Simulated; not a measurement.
Computed properties of Ir

Ir:
```cif
data_Ir
_chemical_formula_sum 'Ir1'
_space_group_name_H-M_alt 'P 1'
_space_group_IT_number 1
_cell_length_a 2.71824
_cell_length_b 2.71824
_cell_length_c 2.71824
_cell_angle_alpha 60.000
_cell_angle_beta 60.000
_cell_angle_gamma 60.000
loop_
_space_group_symop_operation_xyz
  'x, y, z'
loop_
_atom_site_label
_atom_site_type_symbol
_atom_site_fract_x
_atom_site_fract_y
_atom_site_fract_z
_atom_site_occupancy
Ir1 Ir 0.00000 0.00000 0.00000 1
```

Space group Fm-3m (No. 225), fcc (Cu type); conventional cell a = b = c = 3.844 Å, α = β = γ = 90.00°.

Method: r²SCAN (plane waves, PAW). Structure relaxed to zero pressure with the same functional. Other levels are named where they apply.

**Cell and energy**

| Item | Result |
|---|---|
| Volume per atom | 14.20 Å³ |
| Density | 22.47 g/cm³ |

**Electronic structure**

| Property | Value |
|---|---|
| Electronic character | metallic (no gap) |
| Density of states at the Fermi level | 0.86 states/eV per atom (mean over ±0.08 eV) |
| Gap with spin–orbit coupling | none (metallic) |

**Mechanics**

| Quantity | Result |
|---|---|
| Bulk modulus (Birch–Murnaghan fit) | 377 GPa |
| Pressure derivative B′ | 5.0 |
| Elastic constants (relaxed ions, GPa) | C11 = 635, C12 = 249, C44 = 277 |
| Mechanical stability | stable (all eigenvalues of C positive) |
| Hill bulk and shear moduli | 378 and 240 GPa |
| Young's modulus | 594 GPa |
| Poisson's ratio | 0.24 |
| Debye temperature from the elastic constants | 445 K |

Measured values beside these (the calculation is for a static lattice, so differences also hold thermal and zero-point effects unless the basis says static lattice):

| quantity | measured | r²SCAN | basis and source |
|---|---|---|---|
| a (Å) | 3.831 | 3.844 | static lattice; 0 K; static lattice: zero-point anharmonic expansion removed; as given in Daniel Mejia-Rodriguez, S. B. Trickey, Physical review. B. (2018), arXiv:1807.09216 |
| B₀ (GPa) | 365 | 377 | static lattice; 0 K; corrected for temperature and zero-point phonon effects; as given in H. Levämäki, M. P. J. Punkkinen, K. Kokko et al., Physical Review B (2014), arXiv:1402.3671 |
| C11 (GPa) | 590 | 635 | temperature not stated; as given in Michael J. Mehl, Dimitrios A. Papaconstantopoulos, Physical review. B, Condensed matter (1996), arXiv:mtrl-th/9602003 |
| C12 (GPa) | 249 | 249 | temperature not stated; as given in Michael J. Mehl, Dimitrios A. Papaconstantopoulos, Physical review. B, Condensed matter (1996), arXiv:mtrl-th/9602003 |
| C44 (GPa) | 262 | 277 | temperature not stated; as given in Michael J. Mehl, Dimitrios A. Papaconstantopoulos, Physical review. B, Condensed matter (1996), arXiv:mtrl-th/9602003 |

The r²SCAN relaxation kept the symmetry of its start. No spin polarisation was allowed. As this level gives no gap, shear constants depend on the k-mesh and smearing (Fermi–Dirac, 0.1 eV here). Spin–orbit coupling is left out wherever it is not named.

Potentials: the later of the program's two PAW sets.
